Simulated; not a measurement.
Results of PBE-D3(BJ) (plane waves, PAW) for chalcopyrite AgGaS2.

Settings: plane-wave cutoff 520 eV, 8×8×8 k mesh, Fermi–Dirac smearing 0.01 eV, no spin polarisation, scalar-relativistic PAW data made under PBE.

Equation-of-state points:

```csv
V (Å³/atom),E − E_lowest (meV/atom),P (GPa)
20.417,7.78,3.05
20.843,1.87,1.44
21.268,0.00,0.00
21.693,1.74,-1.28
22.119,6.68,-2.42
```

Q: Estimate the bulk modulus and its pressure derivative from these points.

A: V0 = 21.268 Å³/atom, B0 = 67.8 GPa, B′ = 4.7 (fit to the energies at full precision).

Shape and atoms are relaxed at each volume.

Measured, for comparison: bulk modulus 67 GPa (temperature not stated, not corrected to a static lattice, our sources range from 60.0 to 72.2; as tabulated in Toher et al. (2017), arXiv:1611.05714). Computed (rounded) less measured: bulk modulus not scored (sources differ).

Note: the bulk modulus comes from volumes at which shape and atoms were relaxed.

The computed numbers hold no vibrational or temperature effects.

It cost roughly 28 core-minutes of CPU time.
